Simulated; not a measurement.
We consider fcc Ca, described by PBEsol (plane waves, PAW).

Settings: plane-wave cutoff 520 eV, 18×18×18 k mesh, Fermi–Dirac smearing 0.05 eV, scalar-relativistic PAW data made under PBE.

The volume scan:

```json
[
 {"V (Å³/atom)": "38.190", "E − E_lowest (meV/atom)": "8.60"},
 {"V (Å³/atom)": "39.002", "E − E_lowest (meV/atom)": "3.65"},
 {"V (Å³/atom)": "39.815", "E − E_lowest (meV/atom)": "0.84"},
 {"V (Å³/atom)": "40.627", "E − E_lowest (meV/atom)": "0.00"},
 {"V (Å³/atom)": "41.440", "E − E_lowest (meV/atom)": "0.98"},
 {"V (Å³/atom)": "42.253", "E − E_lowest (meV/atom)": "3.63"},
 {"V (Å³/atom)": "43.065", "E − E_lowest (meV/atom)": "7.82"}
]
```

Q: What bulk modulus B0 and pressure derivative B′ does a third-order Birch–Murnaghan fit give?

A: V0 = 40.586 Å³/atom, B0 = 18.0 GPa, B′ = 3.1 (fit to the energies at full precision).

Measured, for comparison: bulk modulus 18.6 GPa (corrected for temperature and zero-point phonon effects, sources range from 15.9 to 18.7; as tabulated in Levämäki et al. (2014), arXiv:1402.3671); equilibrium volume per atom 42.81 Å³/atom (low-temperature or extrapolated to 0 K; zero-point anharmonic expansion removed; as tabulated in Csonka et al. (2009), arXiv:0903.4037). Computed less measured: bulk modulus -3.2 % (inside the range of the sources held), equilibrium volume per atom -5.2 %.

Computed values are for the static lattice.
